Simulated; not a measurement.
## VSi₂, first-principles data

VSi₂:
```
CELL_PARAMETERS angstrom
      4.52995     0.00000     0.00000
     -2.26497     3.92305     0.00000
      0.00000     0.00000     6.32559
ATOMIC_POSITIONS crystal
  V  0.00000 0.50000 0.33333
  V  0.50000 0.00000 0.00000
  V  0.50000 0.50000 0.66667
  Si 0.83748 0.67496 0.00000
  Si 0.16252 0.83748 0.66667
  Si 0.32504 0.16252 0.33333
  Si 0.16252 0.32504 0.00000
  Si 0.83748 0.16252 0.66667
  Si 0.67496 0.83748 0.33333
```

Space group P6_422 (No. 181); conventional cell a = b = 4.530 Å, c = 6.326 Å, α = β = 90.00°, γ = 120.00°.

Method: r²SCAN (plane waves, PAW). Geometry: relaxed at this level of theory. Other levels are named where they apply.

### Cell and energy

| Item | Result |
|---|---|
| Volume per atom | 12.49 Å³ |
| Density | 4.75 g/cm³ |
| Formation energy from the elements (no fitted shifts) | -0.46 eV/atom |

### Electronic structure

| Item | Result |
|---|---|
| Electronic character | metallic (no gap) |
| Density of states at the Fermi level | 0.67 states/eV per atom (mean over ±0.08 eV) |

### Magnetism

| Quantity | Value |
|---|---|
| Magnetic order | non-magnetic (starting moments vanished) |

### Mechanics

| Item | Value |
|---|---|
| Bulk modulus (Birch–Murnaghan fit) | 187 GPa |
| Pressure derivative B′ | 4.4 |

### Charges

| Item | Result |
|---|---|
| Bader charges | V +0.89, Si -0.44 e |

Measured values beside these (the calculation is for a static lattice, so differences also hold thermal and zero-point effects unless the basis says static lattice):

```tsv
quantity	measured	r²SCAN	basis and source
ΔH_f (eV/atom)	-0.42	-0.46	room temperature; 298 K; as given in Amanda Wang, Ryan Kingsbury, Matthew McDermott et al., Scientific Reports (2021), doi:10.1038/s41598-021-94550-5
```

The first step of the workflow began from a Materials Project structure, measured or hypothetical; the Crystallography Open Database files this formula in space group No. 181, but the cells were not matched. Whether it is the stable phase at ambient conditions was not checked. Symmetry was held in the r²SCAN relaxation; its stability against distortions is not shown here. The workflow began spin-polarised and lost its moments. The references are the lowest solids computed at this level, not always the standard phases.

Potentials: the later of the program's two PAW sets.
